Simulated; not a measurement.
For pyrite PtSb2, LDA (plane waves, PAW) gives:

- lattice parameter a: 6.422 Å
- cohesive energy: 5.31 eV/atom

### Question
What does r²SCAN+rVV10 (plane waves, PAW) give for the same quantities?

### Answer

- lattice constant a: 6.478 Å (rises by 0.9 %)
- cohesive energy: 4.43 eV/atom (drops by 0.88 eV/atom)

For comparison: lattice constant a 6.44 Å (measured, temperature not stated, not corrected to a static lattice; as tabulated in Saeed et al. (2013), arXiv:1402.4256).

Changes are worked out from the printed values.

Unless a cell is named, each level is at its own relaxed cell (LDA 22.07, r²SCAN+rVV10 22.66 Å³/atom).

Levels without +SOC leave out spin–orbit coupling, which shifts energies and cells of such heavy elements.

The crystal itself was run without spin with r²SCAN+rVV10; a magnetic state was not tried in these runs.

Caveats: the gap of the solid is closed in this run (LDA). The program's density-functional and Hartree–Fock values are scalar-relativistic unless marked +SOC, with PAW data made under PBE.

The program is a code for electronic structure.
